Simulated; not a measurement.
**HO+ (singlet): correlated methods under varied settings at distance O1–H2 = 1.427 Å**

Aim: run HO+ (singlet) at one geometry under a spread of methods and options, and see what each costs and gives.

The runs use an electronic-structure code, Gaussian basis; the settings change from run to run.

30 further runs of the same task are left out: 2 for a known fault of the program, 18 that didn't finish, 10 set aside as unsound or not needed.

### Step 1. The system

The geometry derives from a PBE0/def2-TZVP stationary point (not a proven minimum). One bond is set to the value named and the two fragments are kept rigid.

2 atoms, charge 1, spin multiplicity 1.

Atoms are counted from 1 here; the program's logs count them from 0.

No contacts short enough for the rule that draws bonds.

### Step 2. CASSCF(4,8)/aug-cc-pVDZ

Contents of in.yaml:

```yaml
crystal:
  periodic: [false, false, false]
  atoms:
    - {symbol: O, position_ang: [0.000000, 0.000000, 0.000000]}
    - {symbol: H, position_ang: [0.000000, 0.000000, 1.427000]}
basis:
  gaussian: {orbitals: aug-cc-pVDZ}
total_charge: 1
correlation: {active_space: {window: {electrons: 4, orbitals: 8}}}
accuracy: high
```

The run is started by

```console
$ dft run in.yaml --threads 1 --pin off --events-out ev --progress --plain --max-ram 2393MiB
```

Standard output:

```text
Functional definition: HF
  name "HF"
  cite "Fock, Z. Phys. 61, 126 (1930) doi:10.1007/BF01340294"
  parent pbe
  exchange = exact_x
  correlation = 0
530 factors; integrals over basis functions are off by at most 3.3e-9 eV
mean field evaluation 1: about -2034.0947 eV, gradient 2.2e1 eV
mean field evaluation 2: about -2034.0945 eV, gradient 2.2e1 eV
mean field evaluation 4: about -2035.2362 eV, gradient 9.9e-1 eV
mean field evaluation 8: about -2035.2417 eV, gradient 4.1e-4 eV
mean field evaluation 16: about -2035.2417 eV, gradient 3.4e-2 eV
mean field -2035.24167612 eV, -74.7937520610 hartree, gradient 2.5e-8 eV, S^2 0.000000; 2 other end points of the search recorded, 0 dependent functions left out
reference -2035.24167612 eV, -74.7937520610 hartree; 4, 4 occupied and 28, 28 virtual orbitals, 530 factors
state -2038.06056965 eV, -74.8973444875 hartree
Total energy: -2038.06056965 eV, -74.8973444875 hartree
```

Wall time 2.3 s (1 thread of Arm Neoverse V1, shared host).

From the report: 784 determinants; active occupations 1.95, 1.15, 0.83, 0.05, 0.01, 0.00, 0.00, 0.00.

### Step 3. HF/def2-SVPD

Contents of in.yaml:

```yaml
crystal:
  periodic: [false, false, false]
  atoms:
    - {symbol: O, position_ang: [0.000000, 0.000000, 0.000000]}
    - {symbol: H, position_ang: [0.000000, 0.000000, 1.427000]}
basis:
  gaussian: {orbitals: def2-SVPD}
total_charge: 1
magnetization: {spin_polarized: false}
hamiltonian: {xc: hf}
output: {orbitals: {seedname: orbitals}}
```

Same command.

Standard output:

```text
Functional definition: HF
  name "HF"
  cite "Fock, Z. Phys. 61, 126 (1930) doi:10.1007/BF01340294"
  parent pbe
  exchange = exact_x
  correlation = 0
268 factors; their error is unknown
mean field evaluation 1: about -2032.0384 eV, gradient 2.2e1 eV
mean field evaluation 2: about -2033.0182 eV, gradient 8.3e0 eV
mean field evaluation 4: about -2033.1520 eV, gradient 2.4e-1 eV
mean field evaluation 8: about -2033.2146 eV, gradient 6.2e-5 eV
mean field -2033.21460008 eV, -74.7192583908 hartree, gradient 6.2e-5 eV, S^2 0.000000; 0 other end points of the search recorded, 0 dependent functions left out
reference -2033.21460008 eV, -74.7192583908 hartree; 4, 4 occupied and 27, 27 virtual orbitals, 268 factors
Total energy: -2033.21460008 eV, -74.7192583908 hartree
```

It took 0.06 s on 1 thread of Arm Neoverse V1, shared host.

### Step 4. CCSDT(Q)/def2-SVPD

in.yaml: that of step 3 with these lines changed.

```diff
@@ -9,3 +9,5 @@
 magnetization: {spin_polarized: false}
-hamiltonian: {xc: hf}
-output: {orbitals: {seedname: orbitals}}
+hamiltonian: {xc: {name: PBE0}}
+correlation: {method: ccsdt_q, electrons: all}
+accuracy: high
+scf: {lower_state_search: full}
```

Same command.

Standard output, cut to the lines that bear on the results:

```text
Functional definition: PBE0
  name "PBE0"
  cite "Adamo & Barone, J. Chem. Phys. 110, 6158 (1999) doi:10.1063/1.478522"
  cite "Perdew, Burke & Ernzerhof, Phys. Rev. Lett. 77, 3865 (1996) doi:10.1103/PhysRevLett.77.3865"
  parent pbe
[...]
517 factors; integrals over basis functions are off by at most 3.4e-9 eV
[...]
mean field -2039.69564830 eV, -74.9574325195 hartree, gradient 2.6e-9 eV, S^2 0.000000; 0 other end points of the search recorded, 0 dependent functions left out; unrestricted orbitals would lower it
[...]
unrestricted determinant -2035.79592084 eV, -74.8141201787 hartree, S^2 1.0070
reference -2033.08283903 eV, -74.7144162614 hartree; 4, 4 occupied and 27, 27 virtual orbitals, 517 factors
second order -3.89386588 eV of doubles, -0.10771272 eV of singles
cycle   1  -4.35267257 eV  change   -3.5e-1 eV  update   6.4e-2
[...]
cycle  33  -5.36055702 eV  change   3.9e-11 eV  update  5.5e-11
perturbative correction -0.02442203 eV, -0.0008974931 hartree
WARN: these amplitudes may be one of several solutions (largest doubles amplitude 0.94, level shift 0.00 eV)
Total energy: -2038.46781808 eV, -74.9123105915 hartree
```

It took 3.7 s on 1 thread of Arm Neoverse V1, shared host.

From the report: correlation -5.3850 eV; T1 0.007; largest double amplitude 0.94. The orbitals are Kohn-Sham ones, so correlation energy and T1 don't compare with those on Hartree-Fock orbitals. The report flags that the cluster equations may have other roots.

### Step 5. CCSD on RHF/pcseg-2

Contents of in.yaml:

```yaml
crystal:
  periodic: [false, false, false]
  atoms:
    - {symbol: O, position_ang: [0.000000, 0.000000, 0.000000]}
    - {symbol: H, position_ang: [0.000000, 0.000000, 1.427000]}
basis:
  gaussian: {orbitals: pcseg-2}
total_charge: 1
magnetization: {spin_polarized: false}
correlation: {method: ccsd, electrons: outside_noble_gas}
```

The command is unchanged.

Standard output, cut to the lines that bear on the results:

```text
Functional definition: HF
  name "HF"
  cite "Fock, Z. Phys. 61, 126 (1930) doi:10.1007/BF01340294"
  parent pbe
[...]
252 factors; integrals over basis functions are off by at most 2.3e-3 eV
[...]
mean field -2035.65734092 eV, -74.8090274606 hartree, gradient 3.7e-6 eV, S^2 0.000000; 2 other end points of the search recorded, 0 dependent functions left out; unrestricted orbitals would lower it
unrestricted determinant -2038.27602497 eV, -74.9052623245 hartree, S^2 1.0081
1 core orbitals not correlated: weight in the atoms' cores, before any rotation towards them, 1.000 or more for the frozen orbitals, at most 0.000 for the correlated occupied ones
reference -2035.65734092 eV, -74.8090274606 hartree; 3, 3 occupied and 40, 40 virtual orbitals, 252 factors
second order -4.57293361 eV of doubles, -0.00000000 eV of singles
cycle   1  -5.02648624 eV  change   -4.5e-1 eV  update   5.7e-2
[...]
cycle  15  -5.51565181 eV  change    1.9e-8 eV  update   5.9e-7
Total energy: -2041.17299273 eV, -75.0117239259 hartree
```

It took 0.36 s on 1 thread of Arm Neoverse V1, shared host.

From the report: correlation -5.5157 eV; T1 0.015; largest double amplitude 0.34.

### Step 6. CCSDT(Q)/B on RHF/cc-pVTZ-DK

Contents of in.yaml:

```yaml
crystal:
  periodic: [false, false, false]
  atoms:
    - {symbol: O, position_ang: [0.000000, 0.000000, 0.000000]}
    - {symbol: H, position_ang: [0.000000, 0.000000, 1.427000]}
basis:
  gaussian: {orbitals: cc-pVTZ-DK}
total_charge: 1
magnetization: {spin_polarized: false}
correlation: {method: ccsdt_q_b, electrons: valence, diis_vectors: 4}
accuracy: high
scf: {lower_state_search: light}
output: {forces: true}
```

Launched as before.

Standard output, cut to the lines that bear on the results:

```text
Functional definition: HF
  name "HF"
  cite "Fock, Z. Phys. 61, 126 (1930) doi:10.1007/BF01340294"
  parent pbe
[...]
581 factors; integrals over basis functions are off by at most 3.6e-9 eV
[...]
mean field -2037.10228136 eV, -74.8621280423 hartree, gradient 1.7e-8 eV, S^2 0.000000; 2 other end points of the search recorded, 0 dependent functions left out; unrestricted orbitals would lower it
[...]
unrestricted determinant -2039.72687689 eV, -74.9585801492 hartree, S^2 1.0081
1 core orbitals not correlated: weight in the atoms' cores, before any rotation towards them, 1.000 or more for the frozen orbitals, at most 0.000 for the correlated occupied ones
reference -2037.10228136 eV, -74.8621280423 hartree; 3, 3 occupied and 40, 40 virtual orbitals, 581 factors
second order -4.75032433 eV of doubles, -0.00000000 eV of singles
cycle   1  -5.18205913 eV  change   -4.3e-1 eV  update   6.1e-2
[...]
cycle  44  -6.25958146 eV  change   3.4e-10 eV  update  4.0e-10
perturbative correction -0.03676230 eV, -0.0013509898 hartree
WARN: these amplitudes may be one of several solutions (largest doubles amplitude 0.94, level shift 0.00 eV)
[...]
Total energy: -2043.39862512 eV, -75.0935144078 hartree
Relativity: scalar
Atom 0 at     0.000000     0.000000     0.000000 Å, force    -0.000000    -0.000000     4.166641 eV/Å
Atom 1 at     0.000000     0.000000     1.427000 Å, force     0.000000     0.000000    -4.166641 eV/Å
Dipole moment:    -0.000000    -0.000000     0.642130 e Å
```

Run time: 70 s. Hardware: 1 thread of Arm Neoverse V1, shared host; peak memory 1.2 GiB.

From the report: correlation -6.2963 eV; T1 0.017; largest double amplitude 0.94. The report flags that the cluster equations may have other roots.

### Step 7. The runs in one table

Where basis and cores are those of an earlier FCI/aug-cc-pVDZ run (-2040.5387 eV), and the state is the same kind, the miss against it is given. † marks a result that the program doubts.

```csv
level,correlated,functions,energy (eV),from FCI (meV),time
"CASSCF(4,8)/aug-cc-pVDZ",,32,-2038.0606,2478.1,2.3 s
HF/def2-SVPD,,31,-2033.2146,,0.06 s
CCSDT(Q)/def2-SVPD (on PBE0 orbitals) †,all,31,-2038.4678,,3.7 s
CCSD on RHF/pcseg-2,outside noble gas,44,-2041.1730,,0.36 s
CCSDT(Q)/B on RHF/cc-pVTZ-DK †,valence,44,-2043.3986,,70 s
```

### Step 8. Outcome

| quantity | value |
| --- | --- |
| runs | 5 |
| quickest | HF/def2-SVPD, 0.06 s |
| slowest | CCSDT(Q)/B on RHF/cc-pVTZ-DK †, 70 s |

What this shows: Total energies in different bases, with other cores or another treatment of relativity can't be set against each other. CCSDT(Q)/B on RHF/cc-pVTZ-DK † took 1167 times as long as HF/def2-SVPD; the jobs differ in more than the method. Hartree-Fock, CASSCF and CASCI lack dynamic correlation by design.
